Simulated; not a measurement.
# AlO (doublet): B3LYP, wB97M-V over a scan of the distance Al1–O2, 6-31G, part 2 of 2

Gaussian basis; 6-31G, all electrons in the functionals.

### Step 16. wB97M-V, 1.747 Å

The input, in.yaml:

```yaml
crystal:
  periodic: [false, false, false]
  atoms:
    - {symbol: Al, position_ang: [0.000000, 0.000000, 0.000000]}
    - {symbol: O, position_ang: [0.000000, 0.000000, 1.747000]}
basis:
  gaussian: {orbitals: 6-31G}
magnetization: {spin_polarized: true, initial_magnetization: 1}
hamiltonian: {xc: {name: wB97M-V}}
output: {forces: true, orbitals: {seedname: orbitals}}
```

Launch:

```
dft run in.yaml --threads 1 --pin off --events-out ev --progress --plain --max-ram 2393MiB
```

Output, shortened:

```text
Functional definition: wB97M-V
  name "wB97M-V"
  cite "Mardirossian & Head-Gordon, J. Chem. Phys. 144, 214110 (2016) doi:10.1063/1.4952647"
  cite "Becke, J. Chem. Phys. 107, 8554 (1997) doi:10.1063/1.475007"
  cite "Vydrov & Van Voorhis, J. Chem. Phys. 133, 244103 (2010) doi:10.1063/1.3521275"
  # Of w^i u^j: cxij and so on, Table III.
[...]
  gx(w, u) = 1 - cx + cx01*u + cx10*w
  gss(w, u) = css00 + css04*u^4 + css10*w + css20*w^2 + css43*w^4*u^3
  gos(w, u) = cos00 + cos10*w + (cos20 + cos21*u)*w^2 + (cos60 + cos61*u)*w^6
[...]
      + integral(e_c_pw_mod_opposite_spin*gos(b97_w_opposite, b97_u_opposite)) + vv10(b, c)
213 factors; integrals over basis functions are off by at most 1.5e-4 eV
108 factors; integrals over basis functions are off by at most 3.0e-6 eV
[...]
mean field -8640.19093936 eV, -317.5211604897 hartree, gradient 2.6e-6 eV, S^2 0.763353; 1 other end points of the search recorded, 0 dependent functions left out
[...]
reference -8640.19097481 eV, -317.5211617923 hartree; 11, 10 occupied and 11, 12 virtual orbitals, 213 factors
Total energy: -8640.19097481 eV, -317.5211617923 hartree
Atom 0 at     0.000000     0.000000     0.000000 Å, force    -0.000000     0.000000     1.044096 eV/Å
Atom 1 at     0.000000     0.000000     1.747000 Å, force     0.000000    -0.000000    -1.044096 eV/Å
Dipole moment:     0.000000    -0.000000    -0.783359 e Å
```

It took 4.9 s on 1 thread of Arm Neoverse V1, shared host.

From the report: ⟨S²⟩ of the determinant 0.763 (pure doublet: 0.75).

From 1.620 Å: -1.5 kcal/mol.

### Step 17. wB97M-V, 1.934 Å

The input, in.yaml:

```yaml
crystal:
  periodic: [false, false, false]
  atoms:
    - {symbol: Al, position_ang: [0.000000, 0.000000, 0.000000]}
    - {symbol: O, position_ang: [0.000000, 0.000000, 1.934000]}
basis:
  gaussian: {orbitals: 6-31G}
magnetization: {spin_polarized: true, initial_magnetization: 1}
hamiltonian: {xc: {name: wB97M-V}}
output: {orbitals: {seedname: orbitals}}
```

The command is unchanged.

Output, shortened:

```text
Functional definition: wB97M-V
  name "wB97M-V"
  cite "Mardirossian & Head-Gordon, J. Chem. Phys. 144, 214110 (2016) doi:10.1063/1.4952647"
  cite "Becke, J. Chem. Phys. 107, 8554 (1997) doi:10.1063/1.475007"
  cite "Vydrov & Van Voorhis, J. Chem. Phys. 133, 244103 (2010) doi:10.1063/1.3521275"
  # Of w^i u^j: cxij and so on, Table III.
[...]
  gx(w, u) = 1 - cx + cx01*u + cx10*w
  gss(w, u) = css00 + css04*u^4 + css10*w + css20*w^2 + css43*w^4*u^3
  gos(w, u) = cos00 + cos10*w + (cos20 + cos21*u)*w^2 + (cos60 + cos61*u)*w^6
[...]
      + integral(e_c_pw_mod_opposite_spin*gos(b97_w_opposite, b97_u_opposite)) + vv10(b, c)
213 factors; integrals over basis functions are off by at most 1.8e-4 eV
108 factors; integrals over basis functions are off by at most 3.3e-6 eV
[...]
mean field -8640.07565307 eV, -317.5169237968 hartree, gradient 5.2e-6 eV, S^2 0.755009; 4 other end points of the search recorded, 0 dependent functions left out
reference -8640.07568637 eV, -317.5169250205 hartree; 11, 10 occupied and 11, 12 virtual orbitals, 213 factors
Total energy: -8640.07568637 eV, -317.5169250205 hartree
```

Wall time 9 s (1 thread of Arm Neoverse V1, shared host).

From the report: ⟨S²⟩ of the determinant 0.755 (pure doublet: 0.75).

From 1.620 Å: +1.2 kcal/mol.

### Step 18. wB97M-V, 2.239 Å

Changes to in.yaml since step 17:

```diff
@@ -4,3 +4,3 @@
     - {symbol: Al, position_ang: [0.000000, 0.000000, 0.000000]}
-    - {symbol: O, position_ang: [0.000000, 0.000000, 1.934000]}
+    - {symbol: O, position_ang: [0.000000, 0.000000, 2.239000]}
 basis:
```

The command is unchanged.

Output, shortened:

```text
Functional definition: wB97M-V
  name "wB97M-V"
  cite "Mardirossian & Head-Gordon, J. Chem. Phys. 144, 214110 (2016) doi:10.1063/1.4952647"
  cite "Becke, J. Chem. Phys. 107, 8554 (1997) doi:10.1063/1.475007"
  cite "Vydrov & Van Voorhis, J. Chem. Phys. 133, 244103 (2010) doi:10.1063/1.3521275"
  # Of w^i u^j: cxij and so on, Table III.
[...]
  gx(w, u) = 1 - cx + cx01*u + cx10*w
  gss(w, u) = css00 + css04*u^4 + css10*w + css20*w^2 + css43*w^4*u^3
  gos(w, u) = cos00 + cos10*w + (cos20 + cos21*u)*w^2 + (cos60 + cos61*u)*w^6
[...]
      + integral(e_c_pw_mod_opposite_spin*gos(b97_w_opposite, b97_u_opposite)) + vv10(b, c)
213 factors; integrals over basis functions are off by at most 2.0e-4 eV
108 factors; integrals over basis functions are off by at most 2.7e-6 eV
[...]
mean field -8639.38424593 eV, -317.4915150531 hartree, gradient 1.9e-5 eV, S^2 0.760841; 3 other end points of the search recorded, 0 dependent functions left out
reference -8639.38427831 eV, -317.4915162429 hartree; 11, 10 occupied and 11, 12 virtual orbitals, 213 factors
Total energy: -8639.38427831 eV, -317.4915162429 hartree
```

Run time: 9 s. Hardware: 1 thread of Arm Neoverse V1, shared host.

From the report: ⟨S²⟩ of the determinant 0.761 (pure doublet: 0.75).

From 1.620 Å: +17.1 kcal/mol.

### Step 19. wB97M-V, 2.565 Å

Changes to in.yaml since step 18:

```diff
@@ -4,3 +4,3 @@
     - {symbol: Al, position_ang: [0.000000, 0.000000, 0.000000]}
-    - {symbol: O, position_ang: [0.000000, 0.000000, 2.239000]}
+    - {symbol: O, position_ang: [0.000000, 0.000000, 2.565000]}
 basis:
```

Launched as before.

Output, shortened:

```text
Functional definition: wB97M-V
  name "wB97M-V"
  cite "Mardirossian & Head-Gordon, J. Chem. Phys. 144, 214110 (2016) doi:10.1063/1.4952647"
  cite "Becke, J. Chem. Phys. 107, 8554 (1997) doi:10.1063/1.475007"
  cite "Vydrov & Van Voorhis, J. Chem. Phys. 133, 244103 (2010) doi:10.1063/1.3521275"
  # Of w^i u^j: cxij and so on, Table III.
[...]
  gx(w, u) = 1 - cx + cx01*u + cx10*w
  gss(w, u) = css00 + css04*u^4 + css10*w + css20*w^2 + css43*w^4*u^3
  gos(w, u) = cos00 + cos10*w + (cos20 + cos21*u)*w^2 + (cos60 + cos61*u)*w^6
[...]
      + integral(e_c_pw_mod_opposite_spin*gos(b97_w_opposite, b97_u_opposite)) + vv10(b, c)
213 factors; integrals over basis functions are off by at most 2.2e-4 eV
108 factors; integrals over basis functions are off by at most 2.7e-6 eV
[...]
mean field -8638.41241086 eV, -317.4558007729 hartree, gradient 2.3e-5 eV, S^2 0.780459; 4 other end points of the search recorded, 0 dependent functions left out
reference -8638.41244488 eV, -317.4558020230 hartree; 11, 10 occupied and 11, 12 virtual orbitals, 213 factors
Total energy: -8638.41244488 eV, -317.4558020230 hartree
```

Run time: 9.5 s. Hardware: 1 thread of Arm Neoverse V1, shared host.

From the report: ⟨S²⟩ of the determinant 0.780 (pure doublet: 0.75).

From 1.620 Å: +39.5 kcal/mol.

### Step 20. wB97M-V, 3.044 Å

The input, in.yaml:

```yaml
crystal:
  periodic: [false, false, false]
  atoms:
    - {symbol: Al, position_ang: [0.000000, 0.000000, 0.000000]}
    - {symbol: O, position_ang: [0.000000, 0.000000, 3.044000]}
basis:
  gaussian: {orbitals: 6-31G}
magnetization: {spin_polarized: true, initial_magnetization: 1}
hamiltonian: {xc: {name: wB97M-V}}
output: {forces: true, orbitals: {seedname: orbitals}}
```

Launched as before.

Output, shortened:

```text
Functional definition: wB97M-V
  name "wB97M-V"
  cite "Mardirossian & Head-Gordon, J. Chem. Phys. 144, 214110 (2016) doi:10.1063/1.4952647"
  cite "Becke, J. Chem. Phys. 107, 8554 (1997) doi:10.1063/1.475007"
  cite "Vydrov & Van Voorhis, J. Chem. Phys. 133, 244103 (2010) doi:10.1063/1.3521275"
  # Of w^i u^j: cxij and so on, Table III.
[...]
  gx(w, u) = 1 - cx + cx01*u + cx10*w
  gss(w, u) = css00 + css04*u^4 + css10*w + css20*w^2 + css43*w^4*u^3
  gos(w, u) = cos00 + cos10*w + (cos20 + cos21*u)*w^2 + (cos60 + cos61*u)*w^6
[...]
      + integral(e_c_pw_mod_opposite_spin*gos(b97_w_opposite, b97_u_opposite)) + vv10(b, c)
213 factors; integrals over basis functions are off by at most 3.6e-4 eV
108 factors; integrals over basis functions are off by at most 2.6e-6 eV
[...]
mean field -8637.26154504 eV, -317.4135072342 hartree, gradient 3.9e-6 eV, S^2 1.016074; 8 other end points of the search recorded, 0 dependent functions left out
[...]
reference -8637.26157990 eV, -317.4135085152 hartree; 11, 10 occupied and 11, 12 virtual orbitals, 213 factors
Total energy: -8637.26157990 eV, -317.4135085152 hartree
Atom 0 at     0.000000     0.000000     0.000000 Å, force     0.000000    -0.000000     1.768440 eV/Å
Atom 1 at     0.000000     0.000000     3.044000 Å, force    -0.000000    -0.000000    -1.768440 eV/Å
Dipole moment:     0.000000    -0.000000    -1.172107 e Å
```

It took 15 s on 1 thread of Arm Neoverse V1, shared host.

From the report: ⟨S²⟩ of the determinant 1.016 (pure doublet: 0.75).

From 1.620 Å: +66.1 kcal/mol.

### Step 21. wB97M-V, 3.497 Å

The input, in.yaml:

```yaml
crystal:
  periodic: [false, false, false]
  atoms:
    - {symbol: Al, position_ang: [0.000000, 0.000000, 0.000000]}
    - {symbol: O, position_ang: [0.000000, 0.000000, 3.497000]}
basis:
  gaussian: {orbitals: 6-31G}
magnetization: {spin_polarized: true, initial_magnetization: 1}
hamiltonian: {xc: {name: wB97M-V}}
output: {orbitals: {seedname: orbitals}}
```

Same command.

Output, shortened:

```text
Functional definition: wB97M-V
  name "wB97M-V"
  cite "Mardirossian & Head-Gordon, J. Chem. Phys. 144, 214110 (2016) doi:10.1063/1.4952647"
  cite "Becke, J. Chem. Phys. 107, 8554 (1997) doi:10.1063/1.475007"
  cite "Vydrov & Van Voorhis, J. Chem. Phys. 133, 244103 (2010) doi:10.1063/1.3521275"
  # Of w^i u^j: cxij and so on, Table III.
[...]
  gx(w, u) = 1 - cx + cx01*u + cx10*w
  gss(w, u) = css00 + css04*u^4 + css10*w + css20*w^2 + css43*w^4*u^3
  gos(w, u) = cos00 + cos10*w + (cos20 + cos21*u)*w^2 + (cos60 + cos61*u)*w^6
[...]
      + integral(e_c_pw_mod_opposite_spin*gos(b97_w_opposite, b97_u_opposite)) + vv10(b, c)
213 factors; integrals over basis functions are off by at most 3.0e-4 eV
108 factors; integrals over basis functions are off by at most 2.6e-6 eV
[...]
mean field -8636.68585405 eV, -317.3923509803 hartree, gradient 6.6e-7 eV, S^2 1.336240; 7 other end points of the search recorded, 0 dependent functions left out
reference -8636.68588834 eV, -317.3923522407 hartree; 11, 10 occupied and 11, 12 virtual orbitals, 213 factors
Total energy: -8636.68588834 eV, -317.3923522407 hartree
```

Run time: 16 s. Hardware: 1 thread of Arm Neoverse V1, shared host.

From the report: ⟨S²⟩ of the determinant 1.336 (pure doublet: 0.75). The determinant is far from a pure spin state, so its energy mixes those of several spin states (harmless only where they are near-degenerate, as at dissociation).

From 1.620 Å: +79.3 kcal/mol.

### Step 22. wB97M-V, 4.435 Å

Changes to in.yaml since step 21:

```diff
@@ -4,3 +4,3 @@
     - {symbol: Al, position_ang: [0.000000, 0.000000, 0.000000]}
-    - {symbol: O, position_ang: [0.000000, 0.000000, 3.497000]}
+    - {symbol: O, position_ang: [0.000000, 0.000000, 4.435000]}
 basis:
```

Launched as before.

Output, shortened:

```text
Functional definition: wB97M-V
  name "wB97M-V"
  cite "Mardirossian & Head-Gordon, J. Chem. Phys. 144, 214110 (2016) doi:10.1063/1.4952647"
  cite "Becke, J. Chem. Phys. 107, 8554 (1997) doi:10.1063/1.475007"
  cite "Vydrov & Van Voorhis, J. Chem. Phys. 133, 244103 (2010) doi:10.1063/1.3521275"
  # Of w^i u^j: cxij and so on, Table III.
[...]
  gx(w, u) = 1 - cx + cx01*u + cx10*w
  gss(w, u) = css00 + css04*u^4 + css10*w + css20*w^2 + css43*w^4*u^3
  gos(w, u) = cos00 + cos10*w + (cos20 + cos21*u)*w^2 + (cos60 + cos61*u)*w^6
[...]
      + integral(e_c_pw_mod_opposite_spin*gos(b97_w_opposite, b97_u_opposite)) + vv10(b, c)
213 factors; integrals over basis functions are off by at most 4.1e-4 eV
108 factors; integrals over basis functions are off by at most 2.7e-6 eV
[...]
mean field -8636.20021762 eV, -317.3745041708 hartree, gradient 3.0e-6 eV, S^2 1.641441; 4 other end points of the search recorded, 0 dependent functions left out
reference -8636.20025076 eV, -317.3745053888 hartree; 11, 10 occupied and 11, 12 virtual orbitals, 213 factors
Total energy: -8636.20025076 eV, -317.3745053888 hartree
```

It took 7 s on 1 thread of Arm Neoverse V1, shared host.

From the report: ⟨S²⟩ of the determinant 1.641 (pure doublet: 0.75). The determinant is far from a pure spin state, so its energy mixes those of several spin states (harmless only where they are near-degenerate, as at dissociation).

From 1.620 Å: +90.5 kcal/mol.

### Step 23. wB97M-V, 5.519 Å

The input, in.yaml:

```yaml
crystal:
  periodic: [false, false, false]
  atoms:
    - {symbol: Al, position_ang: [0.000000, 0.000000, 0.000000]}
    - {symbol: O, position_ang: [0.000000, 0.000000, 5.519000]}
basis:
  gaussian: {orbitals: 6-31G}
magnetization: {spin_polarized: true, initial_magnetization: 1}
hamiltonian: {xc: {name: wB97M-V}}
output: {forces: true, orbitals: {seedname: orbitals}}
```

Same command.

Output, shortened:

```text
Functional definition: wB97M-V
  name "wB97M-V"
  cite "Mardirossian & Head-Gordon, J. Chem. Phys. 144, 214110 (2016) doi:10.1063/1.4952647"
  cite "Becke, J. Chem. Phys. 107, 8554 (1997) doi:10.1063/1.475007"
  cite "Vydrov & Van Voorhis, J. Chem. Phys. 133, 244103 (2010) doi:10.1063/1.3521275"
  # Of w^i u^j: cxij and so on, Table III.
[...]
  gx(w, u) = 1 - cx + cx01*u + cx10*w
  gss(w, u) = css00 + css04*u^4 + css10*w + css20*w^2 + css43*w^4*u^3
  gos(w, u) = cos00 + cos10*w + (cos20 + cos21*u)*w^2 + (cos60 + cos61*u)*w^6
[...]
      + integral(e_c_pw_mod_opposite_spin*gos(b97_w_opposite, b97_u_opposite)) + vv10(b, c)
213 factors; integrals over basis functions are off by at most 1.5e-4 eV
108 factors; integrals over basis functions are off by at most 3.6e-6 eV
[...]
mean field -8636.08462586 eV, -317.3702562519 hartree, gradient 1.2e-9 eV, S^2 1.743670; 3 other end points of the search recorded, 0 dependent functions left out
[...]
reference -8636.08465848 eV, -317.3702574507 hartree; 11, 10 occupied and 11, 12 virtual orbitals, 213 factors
Total energy: -8636.08465848 eV, -317.3702574507 hartree
Atom 0 at     0.000000     0.000000     0.000000 Å, force    -0.000000     0.000000     0.030040 eV/Å
Atom 1 at     0.000000     0.000000     5.519000 Å, force    -0.000000    -0.000000    -0.030040 eV/Å
Dipole moment:    -0.000000     0.000000    -0.045409 e Å
```

Run time: 16 s. Hardware: 1 thread of Arm Neoverse V1, shared host.

From the report: ⟨S²⟩ of the determinant 1.744 (pure doublet: 0.75). The determinant is far from a pure spin state, so its energy mixes those of several spin states (harmless only where they are near-degenerate, as at dissociation).

From 1.620 Å: +93.2 kcal/mol.

### Step 24. Against the wave-function levels

The yardstick is full CI for this spin, exact in this basis with these frozen cores. It comes from earlier runs at the same points. Energies in kcal/mol, counted from 1.620 Å; blanks weren't run or aren't comparable.

```csv
level,1.277 Å,1.478 Å,1.620 Å,1.747 Å,1.934 Å,2.239 Å,2.565 Å,3.044 Å,3.497 Å,4.435 Å,5.519 Å
FCI,136.7,23.7,0.0,-3.1,6.5,20.1,39.9,62.7,75.2,84.0,85.5
B3LYP,127.9,21.0,0.0,-1.5,5.7,20.1,40.4,64.4,76.7,87.7,92.2
wB97M-V,126.9,20.5,0.0,-1.5,1.2,17.1,39.5,66.1,79.3,90.5,93.2
```

Largest miss and mean time a point (FCI took 64 s a point; shared hosts):

```csv
level,largest miss (kcal/mol),where,time a point
B3LYP,-8.9,1.277 Å,4.1 s
wB97M-V,-9.8,1.277 Å,8.9 s
```

### Step 25. Results

The summary covers parts 1 to 2.

```
             quantity                    value
span of the FCI curve           139.8 kcal/mol
  largest miss, B3LYP  -8.9 kcal/mol (1.277 Å)
largest miss, wB97M-V  -9.8 kcal/mol (1.277 Å)
```

In words: Of the functionals, B3LYP keep the smallest largest miss at the points compared (at most 8.9 kcal/mol) and wB97M-V strays most (9.8 kcal/mol, at 1.277 Å). B3LYP, wB97M-V clearly break the spin symmetry at some points (⟨S²⟩ up to 0.99 above the pure value), so energy there is bought with a mixed spin. Functionals and the yardstick converge differently with the basis, so part of each miss in 6-31G is the basis.
